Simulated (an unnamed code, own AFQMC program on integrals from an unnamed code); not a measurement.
# CH₂N (quartet): AFQMC on the coupled-cluster ladder at scale of all distances = 2.443, cc-pVDZ

Aim: compute CH₂N (quartet) with auxiliary-field quantum Monte Carlo on the same integrals as coupled cluster, and set the energies side by side.

Computed with the unnamed code, Gaussian basis, and an in-house AFQMC program on its integrals; all values are calculated. Level: cc-pVDZ, frozen cores.

Plan: PBE (unrestricted); r2SCAN (unrestricted); PBE0 (unrestricted); B3LYP (unrestricted); wB97M-V (unrestricted); B2PLYP (unrestricted); CCSD(T) on ROHF; Phaseless AFQMC, CISD trial on ROHF; Phaseless AFQMC, single-determinant trial on ROHF; CCSD(T) on UHF; CCSDT(Q) on UHF; Phaseless AFQMC, CISD trial on UHF; Phaseless AFQMC, single-determinant trial on UHF.

1 further run of the same task is left out (it didn't finish). Runs told in other sessions of the task aren't counted.

**1. The geometry**

The geometry derives from a PBE0/def2-TZVP stationary point (not a proven minimum). All distances are scaled together.

4 atoms, charge 0, spin multiplicity 4.

Atoms are counted from 1 here; the program's logs count them from 0.

No contacts short enough for the rule that draws bonds.

**2. PBE (unrestricted)**

Input file in.yaml:

```yaml
crystal:
  periodic: [false, false, false]
  atoms:
    - {symbol: N, position_ang: [-0.076956, 0.000002, 1.894626]}
    - {symbol: C, position_ang: [0.172999, -0.000002, -1.718859]}
    - {symbol: H, position_ang: [-0.496029, -2.272444, -2.923168]}
    - {symbol: H, position_ang: [-0.496031, 2.272437, -2.923173]}
basis:
  gaussian: {orbitals: cc-pVDZ}
magnetization: {spin_polarized: true, initial_magnetization: 3}
hamiltonian: {xc: {name: PBE}}
output: {orbitals: {seedname: orbitals}}
```

Started as:

```bash
> dft run in.yaml --threads 1 --pin off --events-out ev --progress --plain --max-ram 1382MiB
```

What it wrote:

```text
Functional definition: PBE
  name "PBE"
  cite "Perdew, Burke & Ernzerhof, Phys. Rev. Lett. 77, 3865 (1996) doi:10.1103/PhysRevLett.77.3865"
  parent pbe
  parameter kappa = 0.804
  parameter beta = 0.06672455060314922
  exchange = pbe_x(kappa = kappa, mu = beta*pi^2/3)
  correlation = pbe_c(beta = beta)
494 factors; their error is unknown
mean field evaluation 1: about -2527.0909 eV, gradient 3.1e1 eV
mean field evaluation 2: about -2292.7200 eV, gradient 1.2e2 eV
mean field evaluation 4: about -2532.3860 eV, gradient 2.7e1 eV
mean field evaluation 8: about -2534.0542 eV, gradient 2.0e1 eV
mean field evaluation 16: about -2539.2826 eV, gradient 3.3e-2 eV
mean field evaluation 32: about -2539.2929 eV, gradient 8.8e-2 eV
mean field evaluation 64: about -2539.2611 eV, gradient 2.9e-2 eV
mean field evaluation 96: about -2539.2611 eV, gradient 2.7e-2 eV
mean field evaluation 128: about -2539.1521 eV, gradient 3.9e-1 eV
mean field evaluation 160: about -2539.2029 eV, gradient 2.7e0 eV
mean field evaluation 192: about -2539.1391 eV, gradient 4.5e-4 eV
mean field -2539.28268203 eV, -93.3169173771 hartree, gradient 8.6e-6 eV, S^2 5.422751; 13 other end points of the search recorded, 0 dependent functions left out
reference -2539.28271952 eV, -93.3169187548 hartree; 9, 6 occupied and 29, 32 virtual orbitals, 494 factors
Total energy: -2539.28271952 eV, -93.3169187548 hartree
```

It took 8.5 s on 1 thread of Intel Xeon Platinum 8259CL at 2.50GHz (Skylake/Cascade Lake), shared host.

From the report: ⟨S²⟩ of the determinant 5.423 (pure quartet: 3.75). The determinant of PBE (⟨S²⟩ 5.42) is far from a pure spin state, so its energy mixes those of several spin states; that is harmless only where they are near-degenerate.

**3. r2SCAN (unrestricted)**

Edit in.yaml of step 2 so:

```diff
@@ -10,3 +10,2 @@
 magnetization: {spin_polarized: true, initial_magnetization: 3}
-hamiltonian: {xc: {name: PBE}}
-output: {orbitals: {seedname: orbitals}}
+hamiltonian: {xc: {name: r2SCAN}}
```

Same command.

What it wrote, cut to the lines that bear on the results:

```text
Functional definition: r2SCAN
  name "r2SCAN"
  cite "Furness, Kaplan, Ning, Perdew & Sun, J. Phys. Chem. Lett. 11, 8208 (2020) doi:10.1021/acs.jpclett.0c02405"
  cite "Furness, Kaplan, Ning, Perdew & Sun, J. Phys. Chem. Lett. 11, 9248 (2020) doi:10.1021/acs.jpclett.0c03077"
  parent r2scan
[...]
494 factors; their error is unknown
[...]
mean field -2541.75881005 eV, -93.4079134033 hartree, gradient 7.1e-6 eV, S^2 5.470585; 13 other end points of the search recorded, 0 dependent functions left out
reference -2541.75882148 eV, -93.4079138235 hartree; 9, 6 occupied and 29, 32 virtual orbitals, 494 factors
Total energy: -2541.75882148 eV, -93.4079138235 hartree
```

Run time: 16 s. Hardware: 1 thread of Intel Xeon Platinum 8259CL at 2.50GHz (Skylake/Cascade Lake), shared host.

From the report: ⟨S²⟩ of the determinant 5.471 (pure quartet: 3.75). The determinant of r2SCAN (⟨S²⟩ 5.47) is far from a pure spin state, so its energy mixes those of several spin states; that is harmless only where they are near-degenerate.

**4. PBE0 (unrestricted)**

Edit in.yaml of step 3 so:

```diff
@@ -10,2 +10,3 @@
 magnetization: {spin_polarized: true, initial_magnetization: 3}
-hamiltonian: {xc: {name: r2SCAN}}
+hamiltonian: {xc: {name: PBE0}}
+output: {orbitals: {seedname: orbitals}}
```

Same command.

What it wrote, cut to the lines that bear on the results:

```text
Functional definition: PBE0
  name "PBE0"
  cite "Adamo & Barone, J. Chem. Phys. 110, 6158 (1999) doi:10.1063/1.478522"
  cite "Perdew, Burke & Ernzerhof, Phys. Rev. Lett. 77, 3865 (1996) doi:10.1103/PhysRevLett.77.3865"
  parent pbe
[...]
360 factors; integrals over basis functions are off by at most 3.9e-4 eV
[...]
mean field -2539.91292943 eV, -93.3400785418 hartree, gradient 6.8e-6 eV, S^2 5.556279; 9 other end points of the search recorded, 0 dependent functions left out
reference -2539.91295794 eV, -93.3400795895 hartree; 9, 6 occupied and 29, 32 virtual orbitals, 360 factors
Total energy: -2539.91295794 eV, -93.3400795895 hartree
```

Wall time 8 s (1 thread of Intel Xeon Platinum 8259CL at 2.50GHz (Skylake/Cascade Lake), shared host).

From the report: ⟨S²⟩ of the determinant 5.556 (pure quartet: 3.75). The determinant of PBE0 (⟨S²⟩ 5.56) is far from a pure spin state, so its energy mixes those of several spin states; that is harmless only where they are near-degenerate.

**5. B3LYP (unrestricted)**

Edit in.yaml of step 4 so:

```diff
@@ -10,3 +10,2 @@
 magnetization: {spin_polarized: true, initial_magnetization: 3}
-hamiltonian: {xc: {name: PBE0}}
-output: {orbitals: {seedname: orbitals}}
+hamiltonian: {xc: {name: B3LYP}}
```

Launched as before.

What it wrote, cut to the lines that bear on the results:

```text
Functional definition: B3LYP
  name "B3LYP"
  cite "Stephens, Devlin, Chabalowski & Frisch, J. Phys. Chem. 98, 11623 (1994) doi:10.1021/j100096a001"
  cite "Becke, Phys. Rev. A 38, 3098 (1988) doi:10.1103/PhysRevA.38.3098"
  cite "Lee, Yang & Parr, Phys. Rev. B 37, 785 (1988) doi:10.1103/PhysRevB.37.785"
  cite "Vosko, Wilk & Nusair, Can. J. Phys. 58, 1200 (1980) doi:10.1139/p80-159"
[...]
360 factors; integrals over basis functions are off by at most 3.9e-4 eV
[...]
mean field -2543.10954290 eV, -93.4575519199 hartree, gradient 9.1e-6 eV, S^2 5.478107; 9 other end points of the search recorded, 0 dependent functions left out
reference -2543.10979687 eV, -93.4575612531 hartree; 9, 6 occupied and 29, 32 virtual orbitals, 360 factors
Total energy: -2543.10979687 eV, -93.4575612531 hartree
```

It took 4.7 s on 1 thread of Intel Xeon Platinum 8259CL at 2.50GHz (Skylake/Cascade Lake), shared host.

From the report: ⟨S²⟩ of the determinant 5.478 (pure quartet: 3.75). The determinant of B3LYP (⟨S²⟩ 5.48) is far from a pure spin state, so its energy mixes those of several spin states; that is harmless only where they are near-degenerate.

**6. wB97M-V (unrestricted)**

Edit in.yaml of step 5 so:

```diff
@@ -10,2 +10,3 @@
 magnetization: {spin_polarized: true, initial_magnetization: 3}
-hamiltonian: {xc: {name: B3LYP}}
+hamiltonian: {xc: {name: wB97M-V}}
+output: {orbitals: {seedname: orbitals}}
```

Launched as before.

What it wrote, cut to the lines that bear on the results:

```text
Functional definition: wB97M-V
  name "wB97M-V"
  cite "Mardirossian & Head-Gordon, J. Chem. Phys. 144, 214110 (2016) doi:10.1063/1.4952647"
  cite "Becke, J. Chem. Phys. 107, 8554 (1997) doi:10.1063/1.475007"
  cite "Vydrov & Van Voorhis, J. Chem. Phys. 133, 244103 (2010) doi:10.1063/1.3521275"
  # Of w^i u^j: cxij and so on, Table III.
[...]
  gx(w, u) = 1 - cx + cx01*u + cx10*w
  gss(w, u) = css00 + css04*u^4 + css10*w + css20*w^2 + css43*w^4*u^3
  gos(w, u) = cos00 + cos10*w + (cos20 + cos21*u)*w^2 + (cos60 + cos61*u)*w^6
[...]
      + integral(e_c_pw_mod_opposite_spin*gos(b97_w_opposite, b97_u_opposite)) + vv10(b, c)
360 factors; integrals over basis functions are off by at most 3.9e-4 eV
109 factors; integrals over basis functions are off by at most 3.8e-5 eV
[...]
mean field -2541.77608108 eV, -93.4085481019 hartree, gradient 6.4e-6 eV, S^2 5.536210; 9 other end points of the search recorded, 0 dependent functions left out
reference -2541.77611455 eV, -93.4085493320 hartree; 9, 6 occupied and 29, 32 virtual orbitals, 360 factors
Total energy: -2541.77611455 eV, -93.4085493320 hartree
```

Wall time 21 s (1 thread of Intel Xeon Platinum 8259CL at 2.50GHz (Skylake/Cascade Lake), shared host).

From the report: ⟨S²⟩ of the determinant 5.536 (pure quartet: 3.75). The determinant of wB97M-V (⟨S²⟩ 5.54) is far from a pure spin state, so its energy mixes those of several spin states; that is harmless only where they are near-degenerate.

**7. B2PLYP (unrestricted)**

Edit in.yaml of step 6 so:

```diff
@@ -10,3 +10,3 @@
 magnetization: {spin_polarized: true, initial_magnetization: 3}
-hamiltonian: {xc: {name: wB97M-V}}
-output: {orbitals: {seedname: orbitals}}
+hamiltonian: {xc: {name: B2PLYP}}
+correlation: {electrons: outside_noble_gas}
```

The command is unchanged.

What it wrote, cut to the lines that bear on the results:

```text
Functional definition: B2PLYP
  name "B2PLYP"
  cite "Grimme, J. Chem. Phys. 124, 034108 (2006) doi:10.1063/1.2148954"
  cite "Becke, Phys. Rev. A 38, 3098 (1988) doi:10.1103/PhysRevA.38.3098"
  cite "Lee, Yang & Parr, Phys. Rev. B 37, 785 (1988) doi:10.1103/PhysRevB.37.785"
[...]
360 factors; integrals over basis functions are off by at most 3.9e-4 eV
[...]
mean field -2539.59482087 eV, -93.3283882677 hartree, gradient 1.2e-7 eV, S^2 5.609392; 16 other end points of the search recorded, 0 dependent functions left out
2 core orbitals not correlated: weight in the atoms' cores, before any rotation towards them, 1.000 or more for the frozen orbitals, at most 0.000 for the correlated occupied ones
reference -2539.59498212 eV, -93.3283941936 hartree; 7, 4 occupied and 29, 32 virtual orbitals, 360 factors
second order -4.16233936 eV of doubles, -0.00000000 eV of singles
Total energy: -2540.71881375 eV, -93.3696942441 hartree
```

Run time: 17 s. Hardware: 1 thread of Intel Xeon Platinum 8259CL at 2.50GHz (Skylake/Cascade Lake), shared host.

From the report: ⟨S²⟩ of the determinant 5.609 (pure quartet: 3.75). The determinant of B2PLYP (⟨S²⟩ 5.61) is far from a pure spin state, so its energy mixes those of several spin states; that is harmless only where they are near-degenerate.

**8. CCSD(T) on ROHF**

Edit in.yaml of step 7 so:

```diff
@@ -9,4 +9,3 @@
   gaussian: {orbitals: cc-pVDZ}
-magnetization: {spin_polarized: true, initial_magnetization: 3}
-hamiltonian: {xc: {name: B2PLYP}}
-correlation: {electrons: outside_noble_gas}
+magnetization: {spin_polarized: false, initial_magnetization: 3}
+correlation: {method: ccsd_t, electrons: outside_noble_gas, hamiltonian_folder: ham}
```

Launched as before.

What it wrote, cut to the lines that bear on the results:

```text
Functional definition: HF
  name "HF"
  cite "Fock, Z. Phys. 61, 126 (1930) doi:10.1007/BF01340294"
  parent pbe
[...]
360 factors; integrals over basis functions are off by at most 3.9e-4 eV
[...]
mean field -2526.40705840 eV, -92.8437469359 hartree, gradient 4.0e-10 eV, S^2 3.750000; 23 other end points of the search recorded, 0 dependent functions left out
[...]
determinant -2526.40705840 eV, -92.8437469359 hartree, with singles and doubles -2532.16395578 eV, -93.0553090125 hartree
determinant -2526.40519732 eV, -92.8436785427 hartree, with singles and doubles -2532.15764357 eV, -93.0550770431 hartree
determinant -2526.38670980 eV, -92.8429991387 hartree, with singles and doubles -2532.20409832 eV, -93.0567842237 hartree
determinant -2526.34507320 eV, -92.8414690219 hartree, with singles and doubles -2532.12994042 eV, -93.0540589712 hartree
[...]
determinant -2526.40705840 eV, -92.8437469359 hartree, with no singles and doubles
determinant -2526.01036391 eV, -92.8291686824 hartree, with singles and doubles -2537.11872906 eV, -93.2373935721 hartree
unrestricted determinant -2532.75919179 eV, -93.0771835324 hartree, S^2 5.6829
2 core orbitals not correlated: weight in the atoms' cores, before any rotation towards them, 1.000 or more for the frozen orbitals, at most 0.000 for the correlated occupied ones
reference -2526.01036391 eV, -92.8291686824 hartree; 7, 4 occupied and 29, 32 virtual orbitals, 360 factors
second order -7.75678178 eV of doubles, -0.04731615 eV of singles
cycle   1  -11.10836460 eV  change    5.5e-7 eV  update   4.0e-6
[...]
cycle   3  -11.10835682 eV  change    2.5e-6 eV  update   3.1e-6
perturbative correction -0.43332644 eV, -0.0159244530 hartree
WARN: the results are in doubt because among natural orbitals full CI differs from the method by +0.357 eV
Total energy: -2537.55204717 eV, -93.2533177191 hartree
In doubt: among natural orbitals full CI differs from the method by +0.357 eV
```

It took 45 s on 1 thread of Intel Xeon Platinum 8259CL at 2.50GHz (Skylake/Cascade Lake), shared host.

From the report: correlation -11.5417 eV; T1 0.224; largest double amplitude 0.27. The program marks this result as in doubt; its last lines say why.

This run also writes the integrals to the folder ham.

**9. Phaseless AFQMC, CISD trial on ROHF**

It reads the integrals that the CCSD(T) run on this determinant wrote.

Started as:

```bash
> afqmc ham --method phaseless --trial cisd --walkers 60 --populations 1 --least-time 40 --time-step 0.005 --steps-per-block 50 --equilibration-blocks 40 --max-blocks 300 --target-error 0.0008 --factor-cut 1e-05 --start spin_pure --seed 7126 --release-times 0.24,0.51,0.99,1.62,2.4 --release-step 0.03 --release-every 4 --taylor-order 6
```

What it wrote:

```text
orbitals 36  electrons 7 4  factors 204 of 360
reference energy -92.82916868 Eh
CCSD correlation -0.40329886 Eh in 47 cycles, weight of the determinant in the CISD state 0.4785
energy of the start -93.232464 Eh
 block  time / (1/Eh)  mean weight  energy / Eh
     1     0.250  0.9994  -93.218913
     2     0.500  0.9990  -93.217142
     3     0.750  0.9970  -93.215883
     4     1.000  0.9985  -93.218427
     5     1.250  1.0009  -93.217448
     6     1.500  0.9994  -93.218730
     7     1.750  0.9989  -93.219546
     8     2.000  0.9994  -93.216093
     9     2.250  0.9969  -93.217788
    10     2.500  1.0005  -93.223559
    17     4.250  0.9991  -93.215094
    25     6.250  0.9980  -93.214554
    33     8.250  1.0032  -93.231982
    41    10.250  0.9988  -93.228575
    49    12.250  1.0004  -93.226088
    57    14.250  0.9998  -93.237419
    65    16.250  1.0027  -93.223099
    73    18.250  1.0020  -93.186582
    81    20.250  0.9972  -93.169852
    89    22.250  1.0003  -93.226342
    97    24.250  0.9989  -93.248837
   105    26.250  1.0029  -93.239280
   113    28.250  1.0013  -93.229115
   121    30.250  1.0029  -93.273205
   129    32.250  1.0010  -93.219952
   137    34.250  1.0025  -93.224094
   145    36.250  0.9962  -93.236577
   153    38.250  1.0024  -93.217100
   161    40.250  0.9996  -93.214657
   169    42.250  0.9995  -93.230800
   177    44.250  1.0010  -93.196971
   185    46.250  1.0018  -93.219768
   193    48.250  0.9999  -93.206388
   201    50.250  0.9945  -93.277321
   209    52.250  0.9996  -93.204515
   217    54.250  0.9998  -93.202715
   225    56.250  1.0013  -93.216391
   233    58.250  0.9996  -93.220788
   241    60.250  0.9979  -93.257357
   249    62.250  0.9984  -93.232900
   257    64.250  0.9993  -93.291970
   265    66.250  1.0014  -93.251745
   273    68.250  1.0013  -93.253847
   281    70.250  1.0019  -93.231827
   289    72.250  0.9833  -93.252079
   297    74.250  1.0035  -93.215104
   305    76.250  0.9970  -93.253781
   313    78.250  0.9961  -93.206831
   321    80.250  1.0008  -93.240325
   329    82.250  0.9994  -93.232458
   337    84.250  1.0011  -93.208234
blocks merged  error / Eh  count
     1  0.001160  300
     2  0.001374  150
     4  0.001564  75
     8  0.001795  37
    16  0.002164  18
    32  0.002775  9
released: time / (1/Eh)  energy / Eh  error  mean overlap
  0.24  -93.230693  0.002226  1.0102
  0.51  -93.233063  0.003019  1.0259
  0.99  -93.239966  0.003577  1.0411
  1.62  -93.231880  0.004908  1.0544
  2.40  -93.242822  0.006335  1.0376
energy -93.228053 +/- 0.002164 Eh
```

Energy -2536.8646 ± 0.0589 eV. Caveats: constraint bias not in the error; error above the target; amplitudes from another CCSD root; large difference. The error still grows with block length (0.0488 to 0.0755 eV), so the bar may be too small.

**10. Phaseless AFQMC, single-determinant trial on ROHF**

It reads the integrals that the CCSD(T) run on this determinant wrote.

Started as:

```bash
> afqmc ham --method phaseless --trial hf --walkers 120 --populations 1 --least-time 40 --time-step 0.005 --steps-per-block 20 --equilibration-blocks 160 --max-blocks 600 --target-error 0.0024000000000000002 --factor-cut 1e-05 --start spin_pure --seed 3510 --taylor-order 6
```

What it wrote:

```text
orbitals 36  electrons 7 4  factors 204 of 360
reference energy -92.82916868 Eh
CCSD correlation -0.40329886 Eh in 47 cycles, weight of the determinant in the CISD state 0.4785
energy of the start -92.829185 Eh
 block  time / (1/Eh)  mean weight  energy / Eh
     1     0.100  1.0012  -92.877761
     2     0.200  1.0010  -92.914141
     3     0.300  1.0014  -92.946603
     4     0.400  1.0006  -92.972821
     5     0.500  1.0004  -92.986522
     6     0.600  1.0011  -92.993196
     7     0.700  1.0006  -93.011863
     8     0.800  1.0006  -93.023391
     9     0.900  1.0003  -93.039004
    10     1.000  1.0002  -93.067695
    20     2.000  1.0021  -93.117622
    39     3.900  0.9998  -93.131520
    58     5.800  1.0001  -93.126428
    77     7.700  1.0004  -93.189060
    96     9.600  1.0023  -93.170701
   115    11.500  1.0001  -93.168006
   134    13.400  1.0007  -93.151920
   153    15.300  0.9985  -93.091632
   172    17.200  1.0006  -93.132271
   191    19.100  1.0005  -93.095157
   210    21.000  0.9991  -93.222903
   229    22.900  0.9983  -93.166980
   248    24.800  0.9983  -93.148779
   267    26.700  1.0041  -93.319596
   286    28.600  1.0015  -93.122705
   305    30.500  1.0014  -93.196573
   324    32.400  1.0022  -93.219765
   343    34.300  0.9990  -93.130365
   362    36.200  1.0046  -93.169873
   381    38.100  0.9991  -93.155080
   400    40.000  0.9991  -93.194567
   419    41.900  1.0001  -93.183964
   438    43.800  1.0023  -93.217067
   457    45.700  1.0001  -93.146507
   476    47.600  1.0000  -93.146562
   495    49.500  1.0023  -93.200286
   514    51.400  0.9984  -93.199186
   533    53.300  1.0002  -93.109874
   552    55.200  1.0028  -93.103488
   571    57.100  1.0020  -93.210942
   590    59.000  1.0001  -93.156321
   609    60.900  1.0010  -93.117445
   628    62.800  0.9997  -93.086953
   647    64.700  0.9987  -93.168316
   666    66.600  1.0005  -93.167808
   685    68.500  0.9941  -93.226986
   704    70.400  1.0011  -93.134266
   723    72.300  0.9975  -93.115382
   742    74.200  1.0007  -93.102265
blocks merged  error / Eh  count
     1  0.001835  600
     2  0.002348  300
     4  0.003027  150
     8  0.003871  75
    16  0.004504  37
    32  0.004760  18
    64  0.005584  9
energy -93.155979 +/- 0.004760 Eh
```

Energy -2534.9033 ± 0.1295 eV. Caveats: constraint bias not in the error; error above the target; amplitudes from another CCSD root; large difference.

[end of part 1 of 2]
